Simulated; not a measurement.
Ba (bcc (W type), Im-3m) at seven volumes, plane-wave PAW LDA, shape and atoms relaxed at each. One row is withheld.

| V (Å³/atom) | P (GPa) |
|---|---|
| 49.027 | 1.05 |
| 50.643 | ? |
| 52.260 | 0.28 |
| 53.876 | -0.05 |
| 55.492 | -0.33 |
| 57.109 | -0.59 |
| 58.725 | -0.81 |

Problem. Fit the shown pressures and predict the withheld one.

Solution. P = (3/2)B₀(x^(7/2) − x^(5/2))[1 + (3/4)(B′ − 4)(x − 1)] with x = (V₀/V)^(2/3). Least squares on the six rows gives V₀ = 53.633 Å³/atom, B₀ = 10.3 GPa, B′ = 2.97. At V = 50.643, x = 1.0390 and P = 0.64 GPa. The run itself gave 0.65 GPa.

The LDA relaxation kept the symmetry of its start. The volume lies 14 % below the measured one (static lattice; 0 K; as given in Gábor I. Csonka, John P. Perdew, Adrienn Ruzsinszky et al., Physical Review B (2009), arXiv:0903.4037). Scalar-relativistic: spin–orbit coupling is off unless named, which matters more the heavier the elements.

Potentials: the earlier of the program's two PAW sets. The files were generated under PBE; for other functionals the program regenerates the frozen cores, and for LDA and PBEsol the local potential too.
